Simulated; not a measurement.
# AlH4 (doublet): PBE, r2SCAN, B97M-V, PBE0, B3LYP over a scan of the distance Al1–H4 along a hydrogen transfer, cc-pVTZ, part 2 of 3

Gaussian basis; cc-pVTZ, all electrons in the functionals.

## 10. r2SCAN, 1.805 Å

Input file in.yaml:

```yaml
crystal:
  periodic: [false, false, false]
  atoms:
    - {symbol: Al, position_ang: [-0.092858, 0.000000, 0.000000]}
    - {symbol: H, position_ang: [-0.885782, 1.373384, 0.000000]}
    - {symbol: H, position_ang: [-0.885782, -1.373384, 0.000000]}
    - {symbol: H, position_ang: [1.712142, 0.000000, 0.000000]}
    - {symbol: H, position_ang: [2.545142, 0.000000, 0.000000]}
basis:
  gaussian: {orbitals: cc-pVTZ}
magnetization: {spin_polarized: true, initial_magnetization: 1}
hamiltonian: {xc: {name: r2SCAN}}
output: {forces: true}
```

Command:

```sh
$ dft run in.yaml --threads 2 --pin off --events-out ev --progress --plain --max-ram 16896MiB --backend cuda --devices 0, --max-vram 18GiB
```

Standard output:

```text
Functional definition: r2SCAN
  name "r2SCAN"
  cite "Furness, Kaplan, Ning, Perdew & Sun, J. Phys. Chem. Lett. 11, 8208 (2020) doi:10.1021/acs.jpclett.0c02405"
  cite "Furness, Kaplan, Ning, Perdew & Sun, J. Phys. Chem. Lett. 11, 9248 (2020) doi:10.1021/acs.jpclett.0c03077"
  parent r2scan
  parameter k0 = 0.174
  parameter k1 = 0.065
  parameter a1 = 4.9479
  exchange = r2scan_x(k0 = k0, k1 = k1, a1 = a1)
  correlation = r2scan_c
513 factors; their error is unknown
mean field evaluation 1: about -6657.3788 eV, gradient 1.0e1 eV
mean field evaluation 2: about -6658.0793 eV, gradient 4.1e0 eV
mean field evaluation 4: about -6658.2107 eV, gradient 2.0e-1 eV
mean field evaluation 8: about -6658.2035 eV, gradient 1.9e-2 eV
mean field evaluation 16: about -6656.9841 eV, gradient 5.1e0 eV
mean field evaluation 32: about -6657.5483 eV, gradient 4.5e0 eV
mean field -6658.20351174 eV, -244.6844659642 hartree, gradient 1.7e-5 eV, S^2 0.757195; 4 other end points of the search recorded, 0 dependent functions left out
the calculation of the forces begins
reference -6658.20352843 eV, -244.6844665772 hartree; 9, 8 occupied and 81, 82 virtual orbitals, 513 factors
Total energy: -6658.20352843 eV, -244.6844665772 hartree
Atom 0 at    -0.092858     0.000000     0.000000 Å, force    -1.105789    -0.000000     0.000000 eV/Å
Atom 1 at    -0.885782     1.373384     0.000000 Å, force    -0.196336     0.169257     0.000000 eV/Å
Atom 2 at    -0.885782    -1.373384     0.000000 Å, force    -0.196336    -0.169257    -0.000000 eV/Å
Atom 3 at     1.712142     0.000000     0.000000 Å, force     0.954353    -0.000000    -0.000000 eV/Å
Atom 4 at     2.545142     0.000000     0.000000 Å, force     0.544108     0.000000     0.000000 eV/Å
Dipole moment:     0.074919     0.000000    -0.000000 e Å
```

It took 1.9 s on 1 × H100 (card shared with other runs) with 2 threads of AMD EPYC 7R13, shared host; peak host memory 0.83 GiB.

From the report: ⟨S²⟩ of the determinant 0.757 (pure doublet: 0.75).

From 1.586 Å: -32.6 kJ/mol.

## 11. r2SCAN, 1.893 Å

Input file in.yaml:

```yaml
crystal:
  periodic: [false, false, false]
  atoms:
    - {symbol: Al, position_ang: [-0.095718, 0.000000, 0.000000]}
    - {symbol: H, position_ang: [-0.888642, 1.373384, 0.000000]}
    - {symbol: H, position_ang: [-0.888642, -1.373384, 0.000000]}
    - {symbol: H, position_ang: [1.797282, 0.000000, 0.000000]}
    - {symbol: H, position_ang: [2.542282, 0.000000, 0.000000]}
basis:
  gaussian: {orbitals: cc-pVTZ}
magnetization: {spin_polarized: true, initial_magnetization: 1}
hamiltonian: {xc: {name: r2SCAN}}
```

Launched as before.

Standard output, cut to the lines that bear on the results:

```text
Functional definition: r2SCAN
  name "r2SCAN"
  cite "Furness, Kaplan, Ning, Perdew & Sun, J. Phys. Chem. Lett. 11, 8208 (2020) doi:10.1021/acs.jpclett.0c02405"
  cite "Furness, Kaplan, Ning, Perdew & Sun, J. Phys. Chem. Lett. 11, 9248 (2020) doi:10.1021/acs.jpclett.0c03077"
  parent r2scan
[...]
513 factors; their error is unknown
[...]
mean field -6658.22594316 eV, -244.6852903037 hartree, gradient 3.2e-5 eV, S^2 0.755778; 4 other end points of the search recorded, 0 dependent functions left out
reference -6658.22595997 eV, -244.6852909212 hartree; 9, 8 occupied and 81, 82 virtual orbitals, 513 factors
Total energy: -6658.22595997 eV, -244.6852909212 hartree
```

Wall time 2 s (1 × H100 (card shared with other runs) with 2 threads of AMD EPYC 7R13, shared host); peak host memory 0.83 GiB.

From the report: ⟨S²⟩ of the determinant 0.756 (pure doublet: 0.75).

From 1.586 Å: -34.8 kJ/mol.

## 12. B97M-V, 1.586 Å

Input file in.yaml:

```yaml
crystal:
  periodic: [false, false, false]
  atoms:
    - {symbol: Al, position_ang: [-0.085736, 0.000000, 0.000000]}
    - {symbol: H, position_ang: [-0.878659, 1.373384, 0.000000]}
    - {symbol: H, position_ang: [-0.878659, -1.373384, 0.000000]}
    - {symbol: H, position_ang: [1.500112, 0.000000, 0.000000]}
    - {symbol: H, position_ang: [2.552264, 0.000000, 0.000000]}
basis:
  gaussian: {orbitals: cc-pVTZ}
magnetization: {spin_polarized: true, initial_magnetization: 1}
hamiltonian: {xc: {name: B97M-V}}
```

Launched as before.

Standard output, cut to the lines that bear on the results:

```text
Functional definition: B97M-V
  name "B97M-V"
  cite "Mardirossian & Head-Gordon, J. Chem. Phys. 142, 074111 (2015) doi:10.1063/1.4907719"
  cite "Becke, J. Chem. Phys. 107, 8554 (1997) doi:10.1063/1.475007"
  cite "Vydrov & Van Voorhis, J. Chem. Phys. 133, 244103 (2010) doi:10.1063/1.3521275"
  # Of w^i u^j: cxij and so on, Table III.
[...]
  gx(w, u) = cx00 + cx01*u + cx02*u^2 + (cx10 + cx11*u)*w
[...]
  gos(w, u) = cos00 + cos01*u + cos03*u^3 + cos10*w + cos32*w^3*u^2
[...]
      + integral(e_c_pw_mod_opposite_spin*gos(b97_w_opposite, b97_u_opposite)) + vv10(b, c)
513 factors; their error is unknown
[...]
mean field -6657.36444430 eV, -244.6536308043 hartree, gradient 3.9e-5 eV, S^2 0.754113; 3 other end points of the search recorded, 0 dependent functions left out
reference -6657.36450708 eV, -244.6536331115 hartree; 9, 8 occupied and 81, 82 virtual orbitals, 513 factors
Total energy: -6657.36450708 eV, -244.6536331115 hartree
```

Run time: 2.3 s. Hardware: 1 × H100 (card shared with other runs) with 2 threads of AMD EPYC 7R13, shared host; peak host memory 0.86 GiB.

From the report: ⟨S²⟩ of the determinant 0.754 (pure doublet: 0.75).

## 13. B97M-V, 1.630 Å

Input file in.yaml:

```yaml
crystal:
  periodic: [false, false, false]
  atoms:
    - {symbol: Al, position_ang: [-0.087171, 0.000000, 0.000000]}
    - {symbol: H, position_ang: [-0.880094, 1.373384, 0.000000]}
    - {symbol: H, position_ang: [-0.880094, -1.373384, 0.000000]}
    - {symbol: H, position_ang: [1.542829, 0.000000, 0.000000]}
    - {symbol: H, position_ang: [2.550829, 0.000000, 0.000000]}
basis:
  gaussian: {orbitals: cc-pVTZ}
magnetization: {spin_polarized: true, initial_magnetization: 1}
hamiltonian: {xc: {name: B97M-V}}
```

Same command.

Standard output, cut to the lines that bear on the results:

```text
Functional definition: B97M-V
  name "B97M-V"
  cite "Mardirossian & Head-Gordon, J. Chem. Phys. 142, 074111 (2015) doi:10.1063/1.4907719"
  cite "Becke, J. Chem. Phys. 107, 8554 (1997) doi:10.1063/1.475007"
  cite "Vydrov & Van Voorhis, J. Chem. Phys. 133, 244103 (2010) doi:10.1063/1.3521275"
  # Of w^i u^j: cxij and so on, Table III.
[...]
  gx(w, u) = cx00 + cx01*u + cx02*u^2 + (cx10 + cx11*u)*w
[...]
  gos(w, u) = cos00 + cos01*u + cos03*u^3 + cos10*w + cos32*w^3*u^2
[...]
      + integral(e_c_pw_mod_opposite_spin*gos(b97_w_opposite, b97_u_opposite)) + vv10(b, c)
513 factors; their error is unknown
[...]
mean field -6657.44593924 eV, -244.6566256883 hartree, gradient 2.2e-5 eV, S^2 0.754173; 4 other end points of the search recorded, 0 dependent functions left out
reference -6657.44600207 eV, -244.6566279970 hartree; 9, 8 occupied and 81, 82 virtual orbitals, 513 factors
Total energy: -6657.44600207 eV, -244.6566279970 hartree
```

Wall time 3.4 s (1 × H100 (card shared with other runs) with 2 threads of AMD EPYC 7R13, shared host); peak host memory 0.86 GiB.

From the report: ⟨S²⟩ of the determinant 0.754 (pure doublet: 0.75).

From 1.586 Å: -7.9 kJ/mol.

## 14. B97M-V, 1.717 Å

Input file in.yaml:

```yaml
crystal:
  periodic: [false, false, false]
  atoms:
    - {symbol: Al, position_ang: [-0.089998, 0.000000, 0.000000]}
    - {symbol: H, position_ang: [-0.882922, 1.373384, 0.000000]}
    - {symbol: H, position_ang: [-0.882922, -1.373384, 0.000000]}
    - {symbol: H, position_ang: [1.627002, 0.000000, 0.000000]}
    - {symbol: H, position_ang: [2.548002, 0.000000, 0.000000]}
basis:
  gaussian: {orbitals: cc-pVTZ}
magnetization: {spin_polarized: true, initial_magnetization: 1}
hamiltonian: {xc: {name: B97M-V}}
```

The command is unchanged.

Standard output, cut to the lines that bear on the results:

```text
Functional definition: B97M-V
  name "B97M-V"
  cite "Mardirossian & Head-Gordon, J. Chem. Phys. 142, 074111 (2015) doi:10.1063/1.4907719"
  cite "Becke, J. Chem. Phys. 107, 8554 (1997) doi:10.1063/1.475007"
  cite "Vydrov & Van Voorhis, J. Chem. Phys. 133, 244103 (2010) doi:10.1063/1.3521275"
  # Of w^i u^j: cxij and so on, Table III.
[...]
  gx(w, u) = cx00 + cx01*u + cx02*u^2 + (cx10 + cx11*u)*w
[...]
  gos(w, u) = cos00 + cos01*u + cos03*u^3 + cos10*w + cos32*w^3*u^2
[...]
      + integral(e_c_pw_mod_opposite_spin*gos(b97_w_opposite, b97_u_opposite)) + vv10(b, c)
513 factors; their error is unknown
[...]
mean field -6657.58096621 eV, -244.6615878379 hartree, gradient 1.9e-5 eV, S^2 0.753828; 4 other end points of the search recorded, 0 dependent functions left out
reference -6657.58102925 eV, -244.6615901544 hartree; 9, 8 occupied and 81, 82 virtual orbitals, 513 factors
Total energy: -6657.58102925 eV, -244.6615901544 hartree
```

Run time: 2.8 s. Hardware: 1 × H100 (card shared with other runs) with 2 threads of AMD EPYC 7R13, shared host; peak host memory 0.86 GiB.

From the report: ⟨S²⟩ of the determinant 0.754 (pure doublet: 0.75).

From 1.586 Å: -20.9 kJ/mol.

## 15. B97M-V, 1.805 Å

Input file in.yaml:

```yaml
crystal:
  periodic: [false, false, false]
  atoms:
    - {symbol: Al, position_ang: [-0.092858, 0.000000, 0.000000]}
    - {symbol: H, position_ang: [-0.885782, 1.373384, 0.000000]}
    - {symbol: H, position_ang: [-0.885782, -1.373384, 0.000000]}
    - {symbol: H, position_ang: [1.712142, 0.000000, 0.000000]}
    - {symbol: H, position_ang: [2.545142, 0.000000, 0.000000]}
basis:
  gaussian: {orbitals: cc-pVTZ}
magnetization: {spin_polarized: true, initial_magnetization: 1}
hamiltonian: {xc: {name: B97M-V}}
```

Launched as before.

Standard output, cut to the lines that bear on the results:

```text
Functional definition: B97M-V
  name "B97M-V"
  cite "Mardirossian & Head-Gordon, J. Chem. Phys. 142, 074111 (2015) doi:10.1063/1.4907719"
  cite "Becke, J. Chem. Phys. 107, 8554 (1997) doi:10.1063/1.475007"
  cite "Vydrov & Van Voorhis, J. Chem. Phys. 133, 244103 (2010) doi:10.1063/1.3521275"
  # Of w^i u^j: cxij and so on, Table III.
[...]
  gx(w, u) = cx00 + cx01*u + cx02*u^2 + (cx10 + cx11*u)*w
[...]
  gos(w, u) = cos00 + cos01*u + cos03*u^3 + cos10*w + cos32*w^3*u^2
[...]
      + integral(e_c_pw_mod_opposite_spin*gos(b97_w_opposite, b97_u_opposite)) + vv10(b, c)
513 factors; their error is unknown
[...]
mean field -6657.67436097 eV, -244.6650200320 hartree, gradient 1.4e-5 eV, S^2 0.753046; 4 other end points of the search recorded, 0 dependent functions left out
reference -6657.67442425 eV, -244.6650223575 hartree; 9, 8 occupied and 81, 82 virtual orbitals, 513 factors
Total energy: -6657.67442425 eV, -244.6650223575 hartree
```

It took 2.2 s on 1 × H100 (card shared with other runs) with 2 threads of AMD EPYC 7R13, shared host; peak host memory 0.86 GiB.

From the report: ⟨S²⟩ of the determinant 0.753 (pure doublet: 0.75).

From 1.586 Å: -29.9 kJ/mol.

## 16. B97M-V, 1.893 Å

Input file in.yaml:

```yaml
crystal:
  periodic: [false, false, false]
  atoms:
    - {symbol: Al, position_ang: [-0.095718, 0.000000, 0.000000]}
    - {symbol: H, position_ang: [-0.888642, 1.373384, 0.000000]}
    - {symbol: H, position_ang: [-0.888642, -1.373384, 0.000000]}
    - {symbol: H, position_ang: [1.797282, 0.000000, 0.000000]}
    - {symbol: H, position_ang: [2.542282, 0.000000, 0.000000]}
basis:
  gaussian: {orbitals: cc-pVTZ}
magnetization: {spin_polarized: true, initial_magnetization: 1}
hamiltonian: {xc: {name: B97M-V}}
```

Same command.

Standard output, cut to the lines that bear on the results:

```text
Functional definition: B97M-V
  name "B97M-V"
  cite "Mardirossian & Head-Gordon, J. Chem. Phys. 142, 074111 (2015) doi:10.1063/1.4907719"
  cite "Becke, J. Chem. Phys. 107, 8554 (1997) doi:10.1063/1.475007"
  cite "Vydrov & Van Voorhis, J. Chem. Phys. 133, 244103 (2010) doi:10.1063/1.3521275"
  # Of w^i u^j: cxij and so on, Table III.
[...]
  gx(w, u) = cx00 + cx01*u + cx02*u^2 + (cx10 + cx11*u)*w
[...]
  gos(w, u) = cos00 + cos01*u + cos03*u^3 + cos10*w + cos32*w^3*u^2
[...]
      + integral(e_c_pw_mod_opposite_spin*gos(b97_w_opposite, b97_u_opposite)) + vv10(b, c)
513 factors; their error is unknown
[...]
mean field -6657.67638979 eV, -244.6650945895 hartree, gradient 6.1e-5 eV, S^2 0.752263; 4 other end points of the search recorded, 0 dependent functions left out
reference -6657.67645325 eV, -244.6650969216 hartree; 9, 8 occupied and 81, 82 virtual orbitals, 513 factors
Total energy: -6657.67645325 eV, -244.6650969216 hartree
```

Run time: 2.3 s. Hardware: 1 × H100 (card shared with other runs) with 2 threads of AMD EPYC 7R13, shared host; peak host memory 0.87 GiB.

From the report: ⟨S²⟩ of the determinant 0.752 (pure doublet: 0.75).

From 1.586 Å: -30.1 kJ/mol.

## 17. PBE0, 1.586 Å

Input file in.yaml:

```yaml
crystal:
  periodic: [false, false, false]
  atoms:
    - {symbol: Al, position_ang: [-0.085736, 0.000000, 0.000000]}
    - {symbol: H, position_ang: [-0.878659, 1.373384, 0.000000]}
    - {symbol: H, position_ang: [-0.878659, -1.373384, 0.000000]}
    - {symbol: H, position_ang: [1.500112, 0.000000, 0.000000]}
    - {symbol: H, position_ang: [2.552264, 0.000000, 0.000000]}
basis:
  gaussian: {orbitals: cc-pVTZ}
magnetization: {spin_polarized: true, initial_magnetization: 1}
hamiltonian: {xc: {name: PBE0}}
output: {forces: true, orbitals: {seedname: orbitals}}
```

Same command.

Standard output, cut to the lines that bear on the results:

```text
Functional definition: PBE0
  name "PBE0"
  cite "Adamo & Barone, J. Chem. Phys. 110, 6158 (1999) doi:10.1063/1.478522"
  cite "Perdew, Burke & Ernzerhof, Phys. Rev. Lett. 77, 3865 (1996) doi:10.1103/PhysRevLett.77.3865"
  parent pbe
[...]
525 factors; their error is unknown
[...]
mean field -6655.35216881 eV, -244.5796810441 hartree, gradient 2.4e-5 eV, S^2 0.756663; 1 other end points of the search recorded, 0 dependent functions left out
[...]
Atom 1 at    -0.878659     1.373384     0.000000 Å, force    -0.091316     0.126779    -0.000000 eV/Å
Atom 2 at    -0.878659    -1.373384     0.000000 Å, force    -0.091316    -0.126779    -0.000000 eV/Å
Atom 3 at     1.500112     0.000000     0.000000 Å, force     1.902400    -0.000000     0.000000 eV/Å
Atom 4 at     2.552264     0.000000     0.000000 Å, force     0.106037    -0.000000    -0.000000 eV/Å
Dipole moment:    -0.085824    -0.000000    -0.000000 e Å
```

Wall time 1.7 s (1 × H100 (card shared with other runs) with 2 threads of AMD EPYC 7R13, shared host); peak host memory 0.81 GiB.

From the report: ⟨S²⟩ of the determinant 0.757 (pure doublet: 0.75).

## 18. PBE0, 1.630 Å

Input file in.yaml:

```yaml
crystal:
  periodic: [false, false, false]
  atoms:
    - {symbol: Al, position_ang: [-0.087171, 0.000000, 0.000000]}
    - {symbol: H, position_ang: [-0.880094, 1.373384, 0.000000]}
    - {symbol: H, position_ang: [-0.880094, -1.373384, 0.000000]}
    - {symbol: H, position_ang: [1.542829, 0.000000, 0.000000]}
    - {symbol: H, position_ang: [2.550829, 0.000000, 0.000000]}
basis:
  gaussian: {orbitals: cc-pVTZ}
magnetization: {spin_polarized: true, initial_magnetization: 1}
hamiltonian: {xc: {name: PBE0}}
output: {orbitals: {seedname: orbitals}}
```

Launched as before.

Standard output, cut to the lines that bear on the results:

```text
Functional definition: PBE0
  name "PBE0"
  cite "Adamo & Barone, J. Chem. Phys. 110, 6158 (1999) doi:10.1063/1.478522"
  cite "Perdew, Burke & Ernzerhof, Phys. Rev. Lett. 77, 3865 (1996) doi:10.1103/PhysRevLett.77.3865"
  parent pbe
[...]
525 factors; their error is unknown
[...]
mean field -6655.43271687 eV, -244.5826411307 hartree, gradient 5.1e-6 eV, S^2 0.756989; 1 other end points of the search recorded, 0 dependent functions left out
reference -6655.43274896 eV, -244.5826423099 hartree; 9, 8 occupied and 81, 82 virtual orbitals, 525 factors
Total energy: -6655.43274896 eV, -244.5826423099 hartree
```

Wall time 1.4 s (1 × H100 (card shared with other runs) with 2 threads of AMD EPYC 7R13, shared host); peak host memory 0.8 GiB.

From the report: ⟨S²⟩ of the determinant 0.757 (pure doublet: 0.75).

From 1.586 Å: -7.8 kJ/mol.

(Part 2 of 3 ends here.)
